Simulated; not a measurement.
# SiHO (quartet): wave-function methods side by side at angle O2–Si1–H3 = 87.8°, cc-pVDZ

Aim: climb from Hartree-Fock through coupled cluster and multireference methods for SiHO (quartet) at one geometry and basis, and see what each rung misses.

Program: an electronic-structure code, Gaussian basis. Level of theory: cc-pVDZ, core rule «outside noble gas», up to 6 orbitals frozen. These are calculated values, not measurements.

To be run: UHF; CCSD(T) on ROHF; CCSD(T) on UHF; BCCD(T) on ROHF; CISD; CCSDT(Q) on ROHF; CCSDT(Q) on UHF; CASSCF and MRCISD+Q, 5 electrons in 5 orbitals; CASSCF and NEVPT2, 5 electrons in 5 orbitals; CASSCF and MRCISD+Q, 11 electrons in 9 orbitals; CASSCF and NEVPT2, 11 electrons in 9 orbitals.

25 further runs of the same task are left out: 10 for a known fault of the program, 1 for a mislabelled method, 10 that didn't finish, 4 set aside as unsound or not needed.

## Step 1: The system

The geometry derives from a PBE0/def2-TZVP stationary point (not a proven minimum). One angle is set to the value named; bond lengths are kept.

3 atoms, charge 0, spin multiplicity 4.

Atoms are counted from 1 here; the program's logs count them from 0.

Bond lengths: Si1–O2 1.728 Å, Si1–H3 1.496 Å. Angles: O2–Si1–H3 87.8°.

In the tables R marks a restricted open-shell determinant and U an unrestricted one; 'pair' is the active space of 5 electrons in 5 orbitals; 'valence' is the active space of 11 electrons in 9 orbitals; energies count from the table's Hartree-Fock row.

## Step 2: UHF

The input, in.yaml:

```yaml
crystal:
  periodic: [false, false, false]
  atoms:
    - {symbol: Si, position_ang: [0.000000, -0.241605, 0.566028]}
    - {symbol: O, position_ang: [0.000000, 0.349592, -1.058088]}
    - {symbol: H, position_ang: [0.000000, 1.182932, 1.023454]}
basis:
  gaussian: {orbitals: cc-pVDZ}
magnetization: {spin_polarized: true, initial_magnetization: 3}
hamiltonian: {xc: hf}
output: {orbitals: {seedname: orbitals}}
```

Run with:

```
> dft run in.yaml --threads 1 --pin off --events-out ev --progress --plain --max-ram 2393MiB
```

Output:

```text
Functional definition: HF
  name "HF"
  cite "Fock, Z. Phys. 61, 126 (1930) doi:10.1007/BF01340294"
  parent pbe
  exchange = exact_x
  correlation = 0
357 factors; integrals over basis functions are off by at most 1.1e-3 eV
mean field evaluation 1: about -9909.7615 eV, gradient 1.3e1 eV
mean field evaluation 2: about -9909.8042 eV, gradient 1.3e1 eV
mean field evaluation 4: about -9911.4039 eV, gradient 3.1e0 eV
mean field evaluation 8: about -9911.7018 eV, gradient 7.6e-1 eV
mean field evaluation 16: about -9911.7580 eV, gradient 1.8e-5 eV
mean field evaluation 32: about -9911.6772 eV, gradient 1.9e-1 eV
mean field evaluation 64: about -9911.5796 eV, gradient 6.6e-2 eV
mean field evaluation 96: about -9911.7510 eV, gradient 2.8e-1 eV
mean field -9911.75799272 eV, -364.2503878016 hartree, gradient 8.4e-6 eV, S^2 3.761858; 3 other end points of the search recorded, 0 dependent functions left out
reference -9911.75799272 eV, -364.2503878016 hartree; 13, 10 occupied and 24, 27 virtual orbitals, 357 factors
Total energy: -9911.75799272 eV, -364.2503878016 hartree
```

It took 0.42 s on 1 thread of Arm Neoverse V2, shared host.

From the report: ⟨S²⟩ of the determinant 3.762 (pure quartet: 3.75).

## Step 3: CCSD(T) on ROHF

in.yaml: that of step 2 with these lines changed.

```diff
@@ -8,4 +8,4 @@
   gaussian: {orbitals: cc-pVDZ}
-magnetization: {spin_polarized: true, initial_magnetization: 3}
-hamiltonian: {xc: hf}
-output: {orbitals: {seedname: orbitals}}
+magnetization: {spin_polarized: false, initial_magnetization: 3}
+correlation: {method: ccsd_t, electrons: outside_noble_gas}
+output: {forces: true}
```

The command is unchanged.

Output, shortened:

```text
Functional definition: HF
  name "HF"
  cite "Fock, Z. Phys. 61, 126 (1930) doi:10.1007/BF01340294"
  parent pbe
[...]
357 factors; integrals over basis functions are off by at most 1.1e-3 eV
[...]
mean field -9911.59745730 eV, -364.2444882336 hartree, gradient 1.3e-6 eV, S^2 3.750000; 12 other end points of the search recorded, 0 dependent functions left out
[...]
determinant -9911.59745730 eV, -364.2444882336 hartree, with singles and doubles -9917.97047310 eV, -364.4786922447 hartree
determinant -9911.39996293 eV, -364.2372304495 hartree, with singles and doubles -9917.81516960 eV, -364.4729849463 hartree
determinant -9908.74256991 eV, -364.1395730571 hartree, with singles and doubles -9915.27381346 eV, -364.3795918306 hartree
determinant -9908.23754050 eV, -364.1210135689 hartree, with singles and doubles -9914.70053301 eV, -364.3585241626 hartree
[...]
6 core orbitals not correlated: weight in the atoms' cores, before any rotation towards them, 1.000 or more for the frozen orbitals, at most 0.000 for the correlated occupied ones
reference -9911.59745730 eV, -364.2444882336 hartree; 7, 4 occupied and 24, 27 virtual orbitals, 357 factors
second order -5.53159825 eV of doubles, -0.10204935 eV of singles
cycle   1  -6.38028257 eV  change   -3.6e-7 eV  update   3.7e-6
[...]
cycle   9  -6.38028556 eV  change   -6.8e-8 eV  update   8.5e-8
perturbative correction -0.14806855 eV, -0.0054414190 hartree
[...]
Total energy: -9918.12581141 eV, -364.4844008221 hartree
Atom 0 at     0.000000    -0.241605     0.566028 Å, force    -0.000000     0.370374     0.203219 eV/Å
Atom 1 at     0.000000     0.349592    -1.058088 Å, force    -0.000000    -0.374635    -1.079867 eV/Å
Atom 2 at     0.000000     1.182932     1.023454 Å, force    -0.000000     0.004261     0.876648 eV/Å
Dipole moment:    -0.000000    -0.243013     0.292379 e Å
```

It took 3.9 s on 1 thread of Arm Neoverse V2, shared host.

From the report: correlation -6.5284 eV; T1 0.034; largest double amplitude 0.04.

## Step 4: CCSD(T) on UHF

in.yaml: that of step 3 with these lines changed.

```diff
@@ -8,3 +8,3 @@
   gaussian: {orbitals: cc-pVDZ}
-magnetization: {spin_polarized: false, initial_magnetization: 3}
+magnetization: {spin_polarized: true, initial_magnetization: 3}
 correlation: {method: ccsd_t, electrons: outside_noble_gas}
```

Same command.

Output, shortened:

```text
Functional definition: HF
  name "HF"
  cite "Fock, Z. Phys. 61, 126 (1930) doi:10.1007/BF01340294"
  parent pbe
[...]
357 factors; integrals over basis functions are off by at most 1.1e-3 eV
[...]
mean field -9911.75799272 eV, -364.2503878016 hartree, gradient 4.6e-6 eV, S^2 3.761858; 13 other end points of the search recorded, 0 dependent functions left out
determinant -9911.75799272 eV, -364.2503878016 hartree, with singles and doubles -9917.97537987 eV, -364.4788725651 hartree
determinant -9911.57978161 eV, -364.2438386642 hartree, with singles and doubles -9917.82194565 eV, -364.4732339614 hartree
determinant -9908.96291841 eV, -364.1476707153 hartree, with singles and doubles -9915.28163830 eV, -364.3798793881 hartree
determinant -9908.53414206 eV, -364.1319134752 hartree, with singles and doubles -9914.72071073 eV, -364.3592656801 hartree
[...]
6 core orbitals not correlated: weight in the atoms' cores, before any rotation towards them, 1.000 or more for the frozen orbitals, at most 0.000 for the correlated occupied ones
reference -9911.75799272 eV, -364.2503878016 hartree; 7, 4 occupied and 24, 27 virtual orbitals, 357 factors
second order -5.47997590 eV of doubles, -0.00000000 eV of singles
cycle   1  -6.22336813 eV  change   -6.8e-7 eV  update   3.5e-6
[...]
cycle   9  -6.22337115 eV  change   -3.6e-8 eV  update   8.6e-8
perturbative correction -0.14511150 eV, -0.0053327493 hartree
[...]
Total energy: -9918.12647537 eV, -364.4844252224 hartree
Atom 0 at     0.000000    -0.241605     0.566028 Å, force    -0.000000     0.369418     0.201158 eV/Å
Atom 1 at     0.000000     0.349592    -1.058088 Å, force    -0.000000    -0.375020    -1.077826 eV/Å
Atom 2 at     0.000000     1.182932     1.023454 Å, force     0.000000     0.005602     0.876668 eV/Å
Dipole moment:    -0.000000    -0.243126     0.292628 e Å
```

Run time: 4 s. Hardware: 1 thread of Arm Neoverse V2, shared host.

From the report: ⟨S²⟩ of the determinant 3.762 (pure quartet: 3.75); correlation -6.3685 eV; T1 0.028; largest double amplitude 0.04.

## Step 5: BCCD(T) on ROHF

in.yaml: that of step 4 with these lines changed.

```diff
@@ -8,4 +8,3 @@
   gaussian: {orbitals: cc-pVDZ}
-magnetization: {spin_polarized: true, initial_magnetization: 3}
-correlation: {method: ccsd_t, electrons: outside_noble_gas}
-output: {forces: true}
+magnetization: {spin_polarized: false, initial_magnetization: 3}
+correlation: {method: bccd_t, electrons: outside_noble_gas}
```

The command is unchanged.

Output, shortened:

```text
Functional definition: HF
  name "HF"
  cite "Fock, Z. Phys. 61, 126 (1930) doi:10.1007/BF01340294"
  parent pbe
[...]
357 factors; integrals over basis functions are off by at most 1.1e-3 eV
[...]
mean field -9911.59745730 eV, -364.2444882336 hartree, gradient 1.3e-6 eV, S^2 3.750000; 12 other end points of the search recorded, 0 dependent functions left out
[...]
determinant -9911.59745730 eV, -364.2444882336 hartree, with singles and doubles -9917.97047310 eV, -364.4786922447 hartree
determinant -9911.39996293 eV, -364.2372304495 hartree, with singles and doubles -9917.81516960 eV, -364.4729849463 hartree
determinant -9908.74256991 eV, -364.1395730571 hartree, with singles and doubles -9915.27381346 eV, -364.3795918306 hartree
determinant -9908.23754050 eV, -364.1210135689 hartree, with singles and doubles -9914.70053301 eV, -364.3585241626 hartree
determinant -9908.11035821 eV, -364.1163397059 hartree, with singles and doubles -9914.64958108 eV, -364.3566517139 hartree
determinant -9911.59745730 eV, -364.2444882336 hartree, with singles and doubles -9917.97773951 eV, -364.4789592801 hartree
determinant -9911.39996293 eV, -364.2372304495 hartree, with singles and doubles -9917.82162861 eV, -364.4732223103 hartree
6 core orbitals not correlated: weight in the atoms' cores, before any rotation towards them, 1.000 or more for the frozen orbitals, at most 0.000 for the correlated occupied ones
reference -9911.59745730 eV, -364.2444882336 hartree; 7, 4 occupied and 24, 27 virtual orbitals, 357 factors
second order -5.53159825 eV of doubles, -0.10204935 eV of singles
cycle   1  -6.36086220 eV  change    1.9e-2 eV  update   1.3e-2
[...]
cycle  12  -6.36045601 eV  change    5.3e-6 eV  update   1.2e-5
perturbative correction -0.16847702 eV, -0.0061914164 hartree
Total energy: -9918.12639033 eV, -364.4844220972 hartree
```

It took 3 s on 1 thread of Arm Neoverse V2, shared host.

From the report: correlation -6.5289 eV; largest double amplitude 0.04.

## Step 6: CISD

in.yaml: that of step 5 with these lines changed.

```diff
@@ -9,2 +9,2 @@
 magnetization: {spin_polarized: false, initial_magnetization: 3}
-correlation: {method: bccd_t, electrons: outside_noble_gas}
+correlation: {active_space: {ras: {orbitals: [4, 3, 24], electrons: 11, max_holes: 2, max_particles: 2}, fixed_orbitals: true}}
```

Same command.

Output:

```text
Functional definition: HF
  name "HF"
  cite "Fock, Z. Phys. 61, 126 (1930) doi:10.1007/BF01340294"
  parent pbe
  exchange = exact_x
  correlation = 0
357 factors; integrals over basis functions are off by at most 1.1e-3 eV
mean field evaluation 1: about -9908.4002 eV, gradient 2.1e1 eV
mean field evaluation 2: about -9908.4317 eV, gradient 2.1e1 eV
mean field evaluation 4: about -9911.1105 eV, gradient 3.4e0 eV
mean field evaluation 8: about -9911.4974 eV, gradient 1.1e0 eV
mean field evaluation 16: about -9911.5975 eV, gradient 1.3e-6 eV
mean field evaluation 32: about -9907.3429 eV, gradient 1.5e1 eV
mean field evaluation 64: about -9911.5927 eV, gradient 8.8e-1 eV
mean field evaluation 96: about -9911.5975 eV, gradient 1.3e-6 eV
mean field -9911.59745730 eV, -364.2444882336 hartree, gradient 1.3e-6 eV, S^2 3.750000; 8 other end points of the search recorded, 0 dependent functions left out
reference -9911.59745730 eV, -364.2444882336 hartree; 13, 10 occupied and 24, 27 virtual orbitals, 357 factors
state -9917.60781076 eV, -364.4653646495 hartree
Total energy: -9917.60781076 eV, -364.4653646495 hartree
```

It took 3.3 s on 1 thread of Arm Neoverse V2, shared host.

From the report: 62,067 determinants.

## Step 7: CCSDT(Q) on ROHF

in.yaml: that of step 6 with these lines changed.

```diff
@@ -9,2 +9,2 @@
 magnetization: {spin_polarized: false, initial_magnetization: 3}
-correlation: {active_space: {ras: {orbitals: [4, 3, 24], electrons: 11, max_holes: 2, max_particles: 2}, fixed_orbitals: true}}
+correlation: {method: ccsdt_q, electrons: outside_noble_gas}
```

Launched as before.

Output, shortened:

```text
Functional definition: HF
  name "HF"
  cite "Fock, Z. Phys. 61, 126 (1930) doi:10.1007/BF01340294"
  parent pbe
[...]
662 factors; integrals over basis functions are off by at most 1.7e-7 eV
[...]
mean field -9911.59756347 eV, -364.2444921354 hartree, gradient 1.1e-6 eV, S^2 3.750000; 12 other end points of the search recorded, 0 dependent functions left out
[...]
determinant -9911.59756347 eV, -364.2444921354 hartree, with singles and doubles -9917.97058032 eV, -364.4786961848 hartree
determinant -9911.40006713 eV, -364.2372342789 hartree, with singles and doubles -9917.81527788 eV, -364.4729889256 hartree
determinant -9908.74270299 eV, -364.1395779478 hartree, with singles and doubles -9915.27395408 eV, -364.3795969982 hartree
determinant -9908.23763542 eV, -364.1210170570 hartree, with singles and doubles -9914.70064662 eV, -364.3585283378 hartree
determinant -9908.11050222 eV, -364.1163449981 hartree, with singles and doubles -9914.64972585 eV, -364.3566570341 hartree
determinant -9911.59756347 eV, -364.2444921354 hartree, with singles and doubles -9917.97784661 eV, -364.4789632162 hartree
determinant -9911.40006713 eV, -364.2372342789 hartree, with singles and doubles -9917.82173704 eV, -364.4732262952 hartree
6 core orbitals not correlated: weight in the atoms' cores, before any rotation towards them, 1.000 or more for the frozen orbitals, at most 0.000 for the correlated occupied ones
reference -9911.59756347 eV, -364.2444921354 hartree; 7, 4 occupied and 24, 27 virtual orbitals, 662 factors
second order -5.53161677 eV of doubles, -0.10204891 eV of singles
cycle   1  -6.07025563 eV  change   -4.3e-1 eV  update   8.1e-2
[...]
cycle  26  -6.55865522 eV  change   -2.5e-7 eV  update   1.2e-6
perturbative correction -0.01161132 eV, -0.0004267082 hartree
Total energy: -9918.16783002 eV, -364.4859449775 hartree
```

Wall time 18 s (1 thread of Arm Neoverse V2, shared host); peak memory 0.31 GiB.

From the report: correlation -6.5703 eV; T1 0.037; largest double amplitude 0.05.

## Step 8: CCSDT(Q) on UHF

in.yaml: that of step 7 with these lines changed.

```diff
@@ -8,3 +8,3 @@
   gaussian: {orbitals: cc-pVDZ}
-magnetization: {spin_polarized: false, initial_magnetization: 3}
+magnetization: {spin_polarized: true, initial_magnetization: 3}
 correlation: {method: ccsdt_q, electrons: outside_noble_gas}
```

Same command.

Output, shortened:

```text
Functional definition: HF
  name "HF"
  cite "Fock, Z. Phys. 61, 126 (1930) doi:10.1007/BF01340294"
  parent pbe
[...]
662 factors; integrals over basis functions are off by at most 1.7e-7 eV
[...]
mean field -9911.75809825 eV, -364.2503916799 hartree, gradient 3.9e-6 eV, S^2 3.761858; 13 other end points of the search recorded, 0 dependent functions left out
determinant -9911.75809825 eV, -364.2503916799 hartree, with singles and doubles -9917.97548710 eV, -364.4788765055 hartree
determinant -9911.57988551 eV, -364.2438424822 hartree, with singles and doubles -9917.82205389 eV, -364.4732379393 hartree
determinant -9908.96305201 eV, -364.1476756249 hartree, with singles and doubles -9915.28177676 eV, -364.3798844767 hartree
determinant -9908.53423859 eV, -364.1319170224 hartree, with singles and doubles -9914.72082462 eV, -364.3592698657 hartree
determinant -9908.33552482 eV, -364.1246144261 hartree, with singles and doubles -9914.66025678 eV, -364.3570440384 hartree
determinant -9911.75809825 eV, -364.2503916799 hartree, with singles and doubles -9917.98146722 eV, -364.4790962711 hartree
determinant -9911.57988551 eV, -364.2438424822 hartree, with singles and doubles -9917.82667926 eV, -364.4734079184 hartree
6 core orbitals not correlated: weight in the atoms' cores, before any rotation towards them, 1.000 or more for the frozen orbitals, at most 0.000 for the correlated occupied ones
reference -9911.75809825 eV, -364.2503916799 hartree; 7, 4 occupied and 24, 27 virtual orbitals, 662 factors
second order -5.47999420 eV of doubles, -0.00000000 eV of singles
cycle   1  -5.92291872 eV  change   -4.4e-1 eV  update   7.9e-2
[...]
cycle  26  -6.39912485 eV  change   -2.4e-7 eV  update   1.0e-6
perturbative correction -0.01393771 eV, -0.0005122015 hartree
Total energy: -9918.17116082 eV, -364.4860673821 hartree
```

Wall time 16 s (1 thread of Arm Neoverse V2, shared host).

From the report: ⟨S²⟩ of the determinant 3.762 (pure quartet: 3.75); correlation -6.4131 eV; T1 0.031; largest double amplitude 0.05.

## Step 9: CASSCF and MRCISD+Q, 5 electrons in 5 orbitals

in.yaml: that of step 8 with these lines changed.

```diff
@@ -8,3 +8,3 @@
   gaussian: {orbitals: cc-pVDZ}
-magnetization: {spin_polarized: true, initial_magnetization: 3}
-correlation: {method: ccsdt_q, electrons: outside_noble_gas}
+magnetization: {spin_polarized: false, initial_magnetization: 3}
+correlation: {method: fic_mrcisd_q, electrons: outside_noble_gas, active_space: {window: {electrons: 5, orbitals: 5}}}
```

Same command.

Output, shortened:

```text
Functional definition: HF
  name "HF"
  cite "Fock, Z. Phys. 61, 126 (1930) doi:10.1007/BF01340294"
  parent pbe
[...]
357 factors; integrals over basis functions are off by at most 1.1e-3 eV
[...]
mean field -9911.59745730 eV, -364.2444882336 hartree, gradient 1.3e-6 eV, S^2 3.750000; 8 other end points of the search recorded, 0 dependent functions left out
reference -9911.59745730 eV, -364.2444882336 hartree; 13, 10 occupied and 24, 27 virtual orbitals, 357 factors
state -9912.14268783 eV, -364.2645250861 hartree
contracted CI cycle   1: correlation 0.00000000 eV, 0.0000000000 hartree, residual 2.37e1 eV
contracted CI cycle   2: correlation -5.25226578 eV, -0.1930172073 hartree, residual 4.02e0 eV
contracted CI cycle   3: correlation -5.47528899 eV, -0.2012131592 hartree, residual 1.27e0 eV
contracted CI cycle   4: correlation -5.50069121 eV, -0.2021466736 hartree, residual 4.91e-1 eV
[...]
contracted CI cycle   4: correlation -5.59491350 eV, -0.2056092787 hartree, residual 3.48e-1 eV
contracted CI cycle   5: correlation -5.59766955 eV, -0.2057105618 hartree, residual 1.46e-1 eV
contracted CI cycle   6: correlation -5.59803788 eV, -0.2057240977 hartree, residual 5.44e-2 eV
contracted CI cycle   7: correlation -5.59808907 eV, -0.2057259787 hartree, residual 1.95e-2 eV
contracted CI cycle   8: correlation -5.59809573 eV, -0.2057262235 hartree, residual 8.05e-3 eV
contracted CI cycle   9: correlation -5.59809718 eV, -0.2057262770 hartree, residual 4.34e-3 eV
contracted CI cycle  10: correlation -5.59809761 eV, -0.2057262925 hartree, residual 2.12e-3 eV
contracted CI cycle  11: correlation -5.59809770 eV, -0.2057262959 hartree, residual 1.04e-3 eV
state -9912.03570519 eV, -364.2605935465 hartree; corrected -9918.06441929 eV, -364.4821447034 hartree
state -9912.14268783 eV, -364.2645250861 hartree; corrected -9918.08817809 eV, -364.4830178232 hartree
[...]
Total energy: -9918.08817809 eV, -364.4830178232 hartree
```

Wall time 2 s (1 thread of Arm Neoverse V2, shared host).

From the report: 17 determinants; active occupations 1.98, 1.00, 1.00, 1.00, 0.02.

## Step 10: CASSCF and NEVPT2, 5 electrons in 5 orbitals

in.yaml: that of step 9 with these lines changed.

```diff
@@ -9,2 +9,2 @@
 magnetization: {spin_polarized: false, initial_magnetization: 3}
-correlation: {method: fic_mrcisd_q, electrons: outside_noble_gas, active_space: {window: {electrons: 5, orbitals: 5}}}
+correlation: {method: sc_nevpt2, electrons: outside_noble_gas, active_space: {window: {electrons: 5, orbitals: 5}}}
```

Launched as before.

Output, shortened:

```text
Functional definition: HF
  name "HF"
  cite "Fock, Z. Phys. 61, 126 (1930) doi:10.1007/BF01340294"
  parent pbe
[...]
357 factors; integrals over basis functions are off by at most 1.1e-3 eV
[...]
mean field -9911.59745730 eV, -364.2444882336 hartree, gradient 1.3e-6 eV, S^2 3.750000; 8 other end points of the search recorded, 0 dependent functions left out
reference -9911.59745730 eV, -364.2444882336 hartree; 13, 10 occupied and 24, 27 virtual orbitals, 357 factors
state -9912.14268783 eV, -364.2645250861 hartree
state -9912.14268783 eV, -364.2645250861 hartree; corrected -9917.22083572 eV, -364.4511435788 hartree
state -9912.03570519 eV, -364.2605935465 hartree
state -9912.03570519 eV, -364.2605935465 hartree; corrected -9917.25399954 eV, -364.4523623267 hartree
state -9912.03570519 eV, -364.2605935465 hartree; corrected -9917.25399954 eV, -364.4523623267 hartree
WARN: the results are in doubt because another end's mean lies 0.107 eV lower, and its corrected mean 0.033 eV higher
Total energy: -9917.25399954 eV, -364.4523623267 hartree
In doubt: another end's mean lies 0.107 eV lower, and its corrected mean 0.033 eV higher
```

Wall time 1.5 s (1 thread of Arm Neoverse V2, shared host).

From the report: 17 determinants; active occupations 1.98, 1.00, 1.00, 1.00, 0.02. The program marks this result as in doubt; its last lines say why.

[end of part 1 of 2]
